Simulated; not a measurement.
# SiNH (singlet): SPW92, PBE, r2SCAN over a scan of the distance Si1–N2, 6-31G

How well do these functionals follow the top wave-function level for SiNH (singlet) over a scan of the distance Si1–N2?

The runs use an electronic-structure code, Gaussian basis; 6-31G, all electrons in the functionals.

The runs, in order: SPW92, PBE, r2SCAN, at 1.258 Å; 1.421 Å; 1.546 Å; 1.666 Å; 1.872 Å; 2.150 Å; 2.454 Å; 2.818 Å; 3.327 Å; 4.137 Å; 5.242 Å.

19 further runs of the same task are left out: 18 that didn't finish, 1 set aside as unsound or not needed.

## Step 1: What is computed

The geometry derives from a PBE0/def2-TZVP stationary point (not a proven minimum). One bond is set to the value named and the two fragments are kept rigid.

3 atoms, charge 0, spin multiplicity 1.

Atoms are counted from 1 here; the program's logs count them from 0.

Bond lengths: Si1–N2 1.546 Å, N2–H3 1.000 Å. Angles: Si1–N2–H3 180.0°.

Coordinates:

```xyz
3
charge 0, multiplicity 1
Si    0.0000    0.0000   -1.3636
N     0.0000    0.0000    0.1820
H     0.0000    0.0000    1.1816
```

No dispersion term is added.

The geometry shown and the zero of energy belong to the point 1.546 Å. The yardstick, FCI, and other wave-function levels (R restricted, U unrestricted, valence and pair active spaces) come from earlier runs.

## Step 2: SPW92, 1.258 Å

Contents of in.yaml:

```yaml
crystal:
  periodic: [false, false, false]
  atoms:
    - {symbol: Si, position_ang: [0.000000, 0.000000, 1.171872]}
    - {symbol: N, position_ang: [0.000000, 0.000000, -0.086128]}
    - {symbol: H, position_ang: [0.000000, 0.000000, -1.085744]}
basis:
  gaussian: {orbitals: 6-31G}
hamiltonian: {xc: {name: SPW92}}
```

On the command line:

```
> dft run in.yaml --threads 1 --pin off --events-out ev --progress --plain --max-ram 2393MiB
```

The log of the run, cut to the lines that bear on the results:

```text
Functional definition: SPW92
  name "SPW92"
  cite "Dirac, Proc. Camb. Phil. Soc. 26, 376 (1930) doi:10.1017/S0305004100016108"
  cite "Slater, Phys. Rev. 81, 385 (1951) doi:10.1103/PhysRev.81.385"
  cite "Perdew & Wang, Phys. Rev. B 45, 13244 (1992) doi:10.1103/PhysRevB.45.13244"
[...]
309 factors; integrals over basis functions are off by at most 2.1e-4 eV
[...]
mean field -9332.68654612 eV, -342.9699046476 hartree, gradient 3.1e-5 eV, S^2 0.000000; 0 other end points of the search recorded, 0 dependent functions left out
reference -9332.68656879 eV, -342.9699054808 hartree; 11, 11 occupied and 13, 13 virtual orbitals, 309 factors
Total energy: -9332.68656879 eV, -342.9699054808 hartree
```

Run time: 0.95 s. Hardware: 1 thread of AMD EPYC, shared host.

## Step 3: SPW92, 1.421 Å

Contents of in.yaml:

```yaml
crystal:
  periodic: [false, false, false]
  atoms:
    - {symbol: Si, position_ang: [0.000000, 0.000000, 1.280539]}
    - {symbol: N, position_ang: [0.000000, 0.000000, -0.140461]}
    - {symbol: H, position_ang: [0.000000, 0.000000, -1.140077]}
basis:
  gaussian: {orbitals: 6-31G}
hamiltonian: {xc: {name: SPW92}}
```

The command is unchanged.

The log of the run, cut to the lines that bear on the results:

```text
Functional definition: SPW92
  name "SPW92"
  cite "Dirac, Proc. Camb. Phil. Soc. 26, 376 (1930) doi:10.1017/S0305004100016108"
  cite "Slater, Phys. Rev. 81, 385 (1951) doi:10.1103/PhysRev.81.385"
  cite "Perdew & Wang, Phys. Rev. B 45, 13244 (1992) doi:10.1103/PhysRevB.45.13244"
[...]
307 factors; integrals over basis functions are off by at most 2.3e-4 eV
[...]
mean field -9336.78357752 eV, -343.1204677747 hartree, gradient 4.6e-5 eV, S^2 0.000000; 0 other end points of the search recorded, 0 dependent functions left out
reference -9336.78360089 eV, -343.1204686335 hartree; 11, 11 occupied and 13, 13 virtual orbitals, 307 factors
Total energy: -9336.78360089 eV, -343.1204686335 hartree
```

Wall time 1.1 s (1 thread of AMD EPYC, shared host).

## Step 4: SPW92, 1.546 Å

Contents of in.yaml:

```yaml
crystal:
  periodic: [false, false, false]
  atoms:
    - {symbol: Si, position_ang: [0.000000, 0.000000, -1.363630]}
    - {symbol: N, position_ang: [0.000000, 0.000000, 0.182007]}
    - {symbol: H, position_ang: [0.000000, 0.000000, 1.181623]}
basis:
  gaussian: {orbitals: 6-31G}
hamiltonian: {xc: {name: SPW92}}
```

Same command.

The log of the run, cut to the lines that bear on the results:

```text
Functional definition: SPW92
  name "SPW92"
  cite "Dirac, Proc. Camb. Phil. Soc. 26, 376 (1930) doi:10.1017/S0305004100016108"
  cite "Slater, Phys. Rev. 81, 385 (1951) doi:10.1103/PhysRev.81.385"
  cite "Perdew & Wang, Phys. Rev. B 45, 13244 (1992) doi:10.1103/PhysRevB.45.13244"
[...]
305 factors; integrals over basis functions are off by at most 2.4e-4 eV
[...]
mean field -9337.73097188 eV, -343.1552838751 hartree, gradient 9.8e-6 eV, S^2 0.000000; 0 other end points of the search recorded, 0 dependent functions left out
reference -9337.73099534 eV, -343.1552847375 hartree; 11, 11 occupied and 13, 13 virtual orbitals, 305 factors
Total energy: -9337.73099534 eV, -343.1552847375 hartree
```

Wall time 1 s (1 thread of AMD EPYC, shared host).

## Step 5: SPW92, 1.666 Å

Contents of in.yaml:

```yaml
crystal:
  periodic: [false, false, false]
  atoms:
    - {symbol: Si, position_ang: [0.000000, 0.000000, -1.443872]}
    - {symbol: N, position_ang: [0.000000, 0.000000, 0.222128]}
    - {symbol: H, position_ang: [0.000000, 0.000000, 1.221744]}
basis:
  gaussian: {orbitals: 6-31G}
magnetization: {spin_polarized: true, initial_magnetization: 0}
hamiltonian: {xc: {name: SPW92}}
```

The command is unchanged.

The log of the run, cut to the lines that bear on the results:

```text
Functional definition: SPW92
  name "SPW92"
  cite "Dirac, Proc. Camb. Phil. Soc. 26, 376 (1930) doi:10.1017/S0305004100016108"
  cite "Slater, Phys. Rev. 81, 385 (1951) doi:10.1103/PhysRev.81.385"
  cite "Perdew & Wang, Phys. Rev. B 45, 13244 (1992) doi:10.1103/PhysRevB.45.13244"
[...]
304 factors; integrals over basis functions are off by at most 2.6e-4 eV
[...]
mean field -9337.71701538 eV, -343.1547709834 hartree, gradient 6.0e-5 eV, S^2 0.000000; 0 other end points of the search recorded, 0 dependent functions left out
reference -9337.71703847 eV, -343.1547718319 hartree; 11, 11 occupied and 13, 13 virtual orbitals, 304 factors
Total energy: -9337.71703847 eV, -343.1547718319 hartree
```

Run time: 0.94 s. Hardware: 1 thread of AMD EPYC, shared host.

From the report: ⟨S²⟩ of the determinant 0.000 (pure singlet: 0.00).

From 1.546 Å: +1.3 kJ/mol.

## Step 6: SPW92, 1.872 Å

Contents of in.yaml:

```yaml
crystal:
  periodic: [false, false, false]
  atoms:
    - {symbol: Si, position_ang: [0.000000, 0.000000, 1.581205]}
    - {symbol: N, position_ang: [0.000000, 0.000000, -0.290795]}
    - {symbol: H, position_ang: [0.000000, 0.000000, -1.290411]}
basis:
  gaussian: {orbitals: 6-31G}
magnetization: {spin_polarized: true, initial_magnetization: 0}
hamiltonian: {xc: {name: SPW92}}
```

The command is unchanged.

The log of the run, cut to the lines that bear on the results:

```text
Functional definition: SPW92
  name "SPW92"
  cite "Dirac, Proc. Camb. Phil. Soc. 26, 376 (1930) doi:10.1017/S0305004100016108"
  cite "Slater, Phys. Rev. 81, 385 (1951) doi:10.1103/PhysRev.81.385"
  cite "Perdew & Wang, Phys. Rev. B 45, 13244 (1992) doi:10.1103/PhysRevB.45.13244"
[...]
304 factors; integrals over basis functions are off by at most 3.0e-4 eV
[...]
mean field -9336.69313796 eV, -343.1171441820 hartree, gradient 4.1e-6 eV, S^2 0.000000; 1 other end points of the search recorded, 0 dependent functions left out
reference -9336.69315994 eV, -343.1171449898 hartree; 11, 11 occupied and 13, 13 virtual orbitals, 304 factors
Total energy: -9336.69315994 eV, -343.1171449898 hartree
```

Wall time 1.5 s (1 thread of AMD EPYC, shared host).

From the report: ⟨S²⟩ of the determinant 0.000 (pure singlet: 0.00).

From 1.546 Å: +100.1 kJ/mol.

## Step 7: SPW92, 2.150 Å

Contents of in.yaml:

```yaml
crystal:
  periodic: [false, false, false]
  atoms:
    - {symbol: Si, position_ang: [0.000000, 0.000000, 1.766539]}
    - {symbol: N, position_ang: [0.000000, 0.000000, -0.383461]}
    - {symbol: H, position_ang: [0.000000, 0.000000, -1.383077]}
basis:
  gaussian: {orbitals: 6-31G}
magnetization: {spin_polarized: true, initial_magnetization: 0}
hamiltonian: {xc: {name: SPW92}}
```

Launched as before.

The log of the run, cut to the lines that bear on the results:

```text
Functional definition: SPW92
  name "SPW92"
  cite "Dirac, Proc. Camb. Phil. Soc. 26, 376 (1930) doi:10.1017/S0305004100016108"
  cite "Slater, Phys. Rev. 81, 385 (1951) doi:10.1103/PhysRev.81.385"
  cite "Perdew & Wang, Phys. Rev. B 45, 13244 (1992) doi:10.1103/PhysRevB.45.13244"
[...]
304 factors; integrals over basis functions are off by at most 3.0e-4 eV
[...]
mean field -9334.73649285 eV, -343.0452388007 hartree, gradient 1.9e-6 eV, S^2 0.000000; 2 other end points of the search recorded, 0 dependent functions left out
reference -9334.73651410 eV, -343.0452395814 hartree; 11, 11 occupied and 13, 13 virtual orbitals, 304 factors
Total energy: -9334.73651410 eV, -343.0452395814 hartree
```

Run time: 1.3 s. Hardware: 1 thread of AMD EPYC, shared host.

From the report: ⟨S²⟩ of the determinant 0.000 (pure singlet: 0.00).

From 1.546 Å: +288.9 kJ/mol.

## Step 8: SPW92, 2.454 Å

Contents of in.yaml:

```yaml
crystal:
  periodic: [false, false, false]
  atoms:
    - {symbol: Si, position_ang: [0.000000, 0.000000, 1.969205]}
    - {symbol: N, position_ang: [0.000000, 0.000000, -0.484795]}
    - {symbol: H, position_ang: [0.000000, 0.000000, -1.484411]}
basis:
  gaussian: {orbitals: 6-31G}
magnetization: {spin_polarized: true, initial_magnetization: 0}
hamiltonian: {xc: {name: SPW92}}
```

Launched as before.

The log of the run, cut to the lines that bear on the results:

```text
Functional definition: SPW92
  name "SPW92"
  cite "Dirac, Proc. Camb. Phil. Soc. 26, 376 (1930) doi:10.1017/S0305004100016108"
  cite "Slater, Phys. Rev. 81, 385 (1951) doi:10.1103/PhysRev.81.385"
  cite "Perdew & Wang, Phys. Rev. B 45, 13244 (1992) doi:10.1103/PhysRevB.45.13244"
[...]
304 factors; integrals over basis functions are off by at most 3.2e-4 eV
[...]
mean field -9333.02841946 eV, -342.9824682614 hartree, gradient 2.2e-5 eV, S^2 0.931414; 8 other end points of the search recorded, 0 dependent functions left out
reference -9333.02844192 eV, -342.9824690866 hartree; 11, 11 occupied and 13, 13 virtual orbitals, 304 factors
Total energy: -9333.02844192 eV, -342.9824690866 hartree
```

It took 3.1 s on 1 thread of AMD EPYC, shared host.

From the report: ⟨S²⟩ of the determinant 0.931 (pure singlet: 0.00). The determinant is far from a pure spin state, so its energy mixes those of several spin states (harmless only where they are near-degenerate, as at dissociation).

From 1.546 Å: +453.7 kJ/mol.

## Step 9: SPW92, 2.818 Å

Contents of in.yaml:

```yaml
crystal:
  periodic: [false, false, false]
  atoms:
    - {symbol: Si, position_ang: [0.000000, 0.000000, 2.211872]}
    - {symbol: N, position_ang: [0.000000, 0.000000, -0.606128]}
    - {symbol: H, position_ang: [0.000000, 0.000000, -1.605744]}
basis:
  gaussian: {orbitals: 6-31G}
magnetization: {spin_polarized: true, initial_magnetization: 0}
hamiltonian: {xc: {name: SPW92}}
```

Same command.

The log of the run, cut to the lines that bear on the results:

```text
Functional definition: SPW92
  name "SPW92"
  cite "Dirac, Proc. Camb. Phil. Soc. 26, 376 (1930) doi:10.1017/S0305004100016108"
  cite "Slater, Phys. Rev. 81, 385 (1951) doi:10.1103/PhysRev.81.385"
  cite "Perdew & Wang, Phys. Rev. B 45, 13244 (1992) doi:10.1103/PhysRevB.45.13244"
[...]
304 factors; integrals over basis functions are off by at most 3.7e-4 eV
[...]
mean field -9331.85840403 eV, -342.9394709874 hartree, gradient 5.1e-5 eV, S^2 1.473507; 7 other end points of the search recorded, 0 dependent functions left out
reference -9331.85842616 eV, -342.9394718005 hartree; 11, 11 occupied and 13, 13 virtual orbitals, 304 factors
Total energy: -9331.85842616 eV, -342.9394718005 hartree
```

Run time: 3 s. Hardware: 1 thread of AMD EPYC, shared host.

From the report: ⟨S²⟩ of the determinant 1.474 (pure singlet: 0.00). The determinant is far from a pure spin state, so its energy mixes those of several spin states (harmless only where they are near-degenerate, as at dissociation).

From 1.546 Å: +566.6 kJ/mol.

## Step 10: SPW92, 3.327 Å

Contents of in.yaml:

```yaml
crystal:
  periodic: [false, false, false]
  atoms:
    - {symbol: Si, position_ang: [0.000000, 0.000000, 2.551205]}
    - {symbol: N, position_ang: [0.000000, 0.000000, -0.775795]}
    - {symbol: H, position_ang: [0.000000, 0.000000, -1.775411]}
basis:
  gaussian: {orbitals: 6-31G}
magnetization: {spin_polarized: true, initial_magnetization: 0}
hamiltonian: {xc: {name: SPW92}}
```

Same command.

The log of the run, cut to the lines that bear on the results:

```text
Functional definition: SPW92
  name "SPW92"
  cite "Dirac, Proc. Camb. Phil. Soc. 26, 376 (1930) doi:10.1017/S0305004100016108"
  cite "Slater, Phys. Rev. 81, 385 (1951) doi:10.1103/PhysRev.81.385"
  cite "Perdew & Wang, Phys. Rev. B 45, 13244 (1992) doi:10.1103/PhysRevB.45.13244"
[...]
304 factors; integrals over basis functions are off by at most 3.9e-4 eV
[...]
mean field -9331.08656938 eV, -342.9111065872 hartree, gradient 2.2e-5 eV, S^2 1.784094; 12 other end points of the search recorded, 0 dependent functions left out
reference -9331.08659303 eV, -342.9111074560 hartree; 11, 11 occupied and 13, 13 virtual orbitals, 304 factors
Total energy: -9331.08659303 eV, -342.9111074560 hartree
```

Run time: 3.6 s. Hardware: 1 thread of AMD EPYC, shared host.

From the report: ⟨S²⟩ of the determinant 1.784 (pure singlet: 0.00). The determinant is far from a pure spin state, so its energy mixes those of several spin states (harmless only where they are near-degenerate, as at dissociation).

From 1.546 Å: +641.1 kJ/mol.

## Step 11: SPW92, 4.137 Å

Contents of in.yaml:

```yaml
crystal:
  periodic: [false, false, false]
  atoms:
    - {symbol: Si, position_ang: [0.000000, 0.000000, 3.091205]}
    - {symbol: N, position_ang: [0.000000, 0.000000, -1.045795]}
    - {symbol: H, position_ang: [0.000000, 0.000000, -2.045411]}
basis:
  gaussian: {orbitals: 6-31G}
magnetization: {spin_polarized: true, initial_magnetization: 0}
hamiltonian: {xc: {name: SPW92}}
```

Same command.

The log of the run, cut to the lines that bear on the results:

```text
Functional definition: SPW92
  name "SPW92"
  cite "Dirac, Proc. Camb. Phil. Soc. 26, 376 (1930) doi:10.1017/S0305004100016108"
  cite "Slater, Phys. Rev. 81, 385 (1951) doi:10.1103/PhysRev.81.385"
  cite "Perdew & Wang, Phys. Rev. B 45, 13244 (1992) doi:10.1103/PhysRevB.45.13244"
[...]
304 factors; integrals over basis functions are off by at most 4.0e-4 eV
[...]
mean field -9330.69491470 eV, -342.8967135431 hartree, gradient 1.8e-6 eV, S^2 1.937931; 14 other end points of the search recorded, 0 dependent functions left out
reference -9330.69494029 eV, -342.8967144834 hartree; 11, 11 occupied and 13, 13 virtual orbitals, 304 factors
Total energy: -9330.69494029 eV, -342.8967144834 hartree
```

It took 4.8 s on 1 thread of AMD EPYC, shared host.

From the report: ⟨S²⟩ of the determinant 1.938 (pure singlet: 0.00). The determinant is far from a pure spin state, so its energy mixes those of several spin states (harmless only where they are near-degenerate, as at dissociation).

From 1.546 Å: +678.9 kJ/mol.

## Step 12: SPW92, 5.242 Å

Contents of in.yaml:

```yaml
crystal:
  periodic: [false, false, false]
  atoms:
    - {symbol: Si, position_ang: [0.000000, 0.000000, -3.827872]}
    - {symbol: N, position_ang: [0.000000, 0.000000, 1.414128]}
    - {symbol: H, position_ang: [0.000000, 0.000000, 2.413744]}
basis:
  gaussian: {orbitals: 6-31G}
magnetization: {spin_polarized: true, initial_magnetization: 0}
hamiltonian: {xc: {name: SPW92}}
```

The command is unchanged.

The log of the run, cut to the lines that bear on the results:

```text
Functional definition: SPW92
  name "SPW92"
  cite "Dirac, Proc. Camb. Phil. Soc. 26, 376 (1930) doi:10.1017/S0305004100016108"
  cite "Slater, Phys. Rev. 81, 385 (1951) doi:10.1103/PhysRev.81.385"
  cite "Perdew & Wang, Phys. Rev. B 45, 13244 (1992) doi:10.1103/PhysRevB.45.13244"
[...]
304 factors; integrals over basis functions are off by at most 4.1e-4 eV
[...]
mean field -9330.58660399 eV, -342.8927331979 hartree, gradient 3.3e-7 eV, S^2 1.989723; 10 other end points of the search recorded, 0 dependent functions left out
reference -9330.58662971 eV, -342.8927341431 hartree; 11, 11 occupied and 13, 13 virtual orbitals, 304 factors
Total energy: -9330.58662971 eV, -342.8927341431 hartree
```

Run time: 5.5 s. Hardware: 1 thread of AMD EPYC, shared host.

From the report: ⟨S²⟩ of the determinant 1.990 (pure singlet: 0.00). The determinant is far from a pure spin state, so its energy mixes those of several spin states (harmless only where they are near-degenerate, as at dissociation).

From 1.546 Å: +689.3 kJ/mol.

## Step 13: PBE, 1.258 Å

Contents of in.yaml:

```yaml
crystal:
  periodic: [false, false, false]
  atoms:
    - {symbol: Si, position_ang: [0.000000, 0.000000, 1.171872]}
    - {symbol: N, position_ang: [0.000000, 0.000000, -0.086128]}
    - {symbol: H, position_ang: [0.000000, 0.000000, -1.085744]}
basis:
  gaussian: {orbitals: 6-31G}
hamiltonian: {xc: {name: PBE}}
output: {orbitals: {seedname: orbitals}}
```

The command is unchanged.

The log of the run, cut to the lines that bear on the results:

```text
Functional definition: PBE
  name "PBE"
  cite "Perdew, Burke & Ernzerhof, Phys. Rev. Lett. 77, 3865 (1996) doi:10.1103/PhysRevLett.77.3865"
  parent pbe
[...]
309 factors; integrals over basis functions are off by at most 2.1e-4 eV
[...]
mean field -9370.54233932 eV, -344.3610793883 hartree, gradient 3.4e-6 eV, S^2 0.000000; 0 other end points of the search recorded, 0 dependent functions left out
reference -9370.54236339 eV, -344.3610802729 hartree; 11, 11 occupied and 13, 13 virtual orbitals, 309 factors
Total energy: -9370.54236339 eV, -344.3610802729 hartree
```

It took 1.2 s on 1 thread of AMD EPYC, shared host.

## Step 14: PBE, 1.421 Å

Contents of in.yaml:

```yaml
crystal:
  periodic: [false, false, false]
  atoms:
    - {symbol: Si, position_ang: [0.000000, 0.000000, 1.280539]}
    - {symbol: N, position_ang: [0.000000, 0.000000, -0.140461]}
    - {symbol: H, position_ang: [0.000000, 0.000000, -1.140077]}
basis:
  gaussian: {orbitals: 6-31G}
hamiltonian: {xc: {name: PBE}}
output: {orbitals: {seedname: orbitals}}
```

Same command.

The log of the run, cut to the lines that bear on the results:

```text
Functional definition: PBE
  name "PBE"
  cite "Perdew, Burke & Ernzerhof, Phys. Rev. Lett. 77, 3865 (1996) doi:10.1103/PhysRevLett.77.3865"
  parent pbe
[...]
307 factors; integrals over basis functions are off by at most 2.3e-4 eV
[...]
mean field -9374.76670197 eV, -344.5163218523 hartree, gradient 3.3e-5 eV, S^2 0.000000; 0 other end points of the search recorded, 0 dependent functions left out
reference -9374.76672676 eV, -344.5163227635 hartree; 11, 11 occupied and 13, 13 virtual orbitals, 307 factors
Total energy: -9374.76672676 eV, -344.5163227635 hartree
```

Run time: 1.4 s. Hardware: 1 thread of AMD EPYC, shared host.

## Step 15: PBE, 1.546 Å

Contents of in.yaml:

```yaml
crystal:
  periodic: [false, false, false]
  atoms:
    - {symbol: Si, position_ang: [0.000000, 0.000000, -1.363630]}
    - {symbol: N, position_ang: [0.000000, 0.000000, 0.182007]}
    - {symbol: H, position_ang: [0.000000, 0.000000, 1.181623]}
basis:
  gaussian: {orbitals: 6-31G}
hamiltonian: {xc: {name: PBE}}
output: {orbitals: {seedname: orbitals}}
```

Launched as before.

The log of the run, cut to the lines that bear on the results:

```text
Functional definition: PBE
  name "PBE"
  cite "Perdew, Burke & Ernzerhof, Phys. Rev. Lett. 77, 3865 (1996) doi:10.1103/PhysRevLett.77.3865"
  parent pbe
[...]
305 factors; integrals over basis functions are off by at most 2.4e-4 eV
[...]
mean field -9375.79052941 eV, -344.5539468168 hartree, gradient 3.9e-5 eV, S^2 0.000000; 0 other end points of the search recorded, 0 dependent functions left out
reference -9375.79055430 eV, -344.5539477314 hartree; 11, 11 occupied and 13, 13 virtual orbitals, 305 factors
Total energy: -9375.79055430 eV, -344.5539477314 hartree
```

Wall time 2 s (1 thread of AMD EPYC, shared host).

## Step 16: PBE, 1.666 Å

Contents of in.yaml:

```yaml
crystal:
  periodic: [false, false, false]
  atoms:
    - {symbol: Si, position_ang: [0.000000, 0.000000, -1.443872]}
    - {symbol: N, position_ang: [0.000000, 0.000000, 0.222128]}
    - {symbol: H, position_ang: [0.000000, 0.000000, 1.221744]}
basis:
  gaussian: {orbitals: 6-31G}
magnetization: {spin_polarized: true, initial_magnetization: 0}
hamiltonian: {xc: {name: PBE}}
output: {orbitals: {seedname: orbitals}}
```

The command is unchanged.

The log of the run, cut to the lines that bear on the results:

```text
Functional definition: PBE
  name "PBE"
  cite "Perdew, Burke & Ernzerhof, Phys. Rev. Lett. 77, 3865 (1996) doi:10.1103/PhysRevLett.77.3865"
  parent pbe
[...]
304 factors; integrals over basis functions are off by at most 2.6e-4 eV
[...]
mean field -9375.83737241 eV, -344.5556682652 hartree, gradient 2.8e-5 eV, S^2 0.000000; 0 other end points of the search recorded, 0 dependent functions left out
reference -9375.83739689 eV, -344.5556691650 hartree; 11, 11 occupied and 13, 13 virtual orbitals, 304 factors
Total energy: -9375.83739689 eV, -344.5556691650 hartree
```

Run time: 1.4 s. Hardware: 1 thread of AMD EPYC, shared host.

From the report: ⟨S²⟩ of the determinant 0.000 (pure singlet: 0.00).

From 1.546 Å: -4.5 kJ/mol.

## Step 17: PBE, 1.872 Å

Contents of in.yaml:

```yaml
crystal:
  periodic: [false, false, false]
  atoms:
    - {symbol: Si, position_ang: [0.000000, 0.000000, 1.581205]}
    - {symbol: N, position_ang: [0.000000, 0.000000, -0.290795]}
    - {symbol: H, position_ang: [0.000000, 0.000000, -1.290411]}
basis:
  gaussian: {orbitals: 6-31G}
magnetization: {spin_polarized: true, initial_magnetization: 0}
hamiltonian: {xc: {name: PBE}}
output: {orbitals: {seedname: orbitals}}
```

The command is unchanged.

The log of the run, cut to the lines that bear on the results:

```text
Functional definition: PBE
  name "PBE"
  cite "Perdew, Burke & Ernzerhof, Phys. Rev. Lett. 77, 3865 (1996) doi:10.1103/PhysRevLett.77.3865"
  parent pbe
[...]
304 factors; integrals over basis functions are off by at most 3.0e-4 eV
[...]
mean field -9374.89753171 eV, -344.5211297567 hartree, gradient 2.4e-5 eV, S^2 0.000000; 1 other end points of the search recorded, 0 dependent functions left out
reference -9374.89755505 eV, -344.5211306142 hartree; 11, 11 occupied and 13, 13 virtual orbitals, 304 factors
Total energy: -9374.89755505 eV, -344.5211306142 hartree
```

It took 1.6 s on 1 thread of AMD EPYC, shared host.

From the report: ⟨S²⟩ of the determinant 0.000 (pure singlet: 0.00).

From 1.546 Å: +86.2 kJ/mol.

(Part 1 of 3 ends here.)
